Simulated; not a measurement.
RuO2 (rutile, P4_2/mnm), DFT-LDA with PAW potentials, all energies at zero smearing, with the estimated change up to a 700 eV cutoff added, with one set of potentials and settings (totals compare only within such a set). Cell of 6 atoms (2 Ru, 4 O): -13734.375 eV.

```tsv
element	reference phase	E (eV/atom)
Ru	P6_3/mmc, 2 atoms in the cell	-5758.2926
O	C2/m, 4 atoms in the cell, spin-polarised	-552.6518
```

Formation energy per atom, worked out: (-13734.375 − 2×(-5758.2926) − 4×(-552.6518))/6 = -1.197 eV/atom (-115 kJ per mol of atoms), at 0 K, without zero-point energy or fitted corrections.

Measured, for comparison: ΔH_f (eV/atom) -1.05 [room temperature; 298 K; as given in arXiv:1811.08952] against -1.20. The calculation is for a static lattice.

Symmetry was held in the LDA relaxation; of distortions, only those at the zone centre were tested. No spin polarisation was allowed. The references are the lowest solids computed at this level, not always the standard phases (solids in place of the gases).

Potentials: the later of the program's two PAW sets.
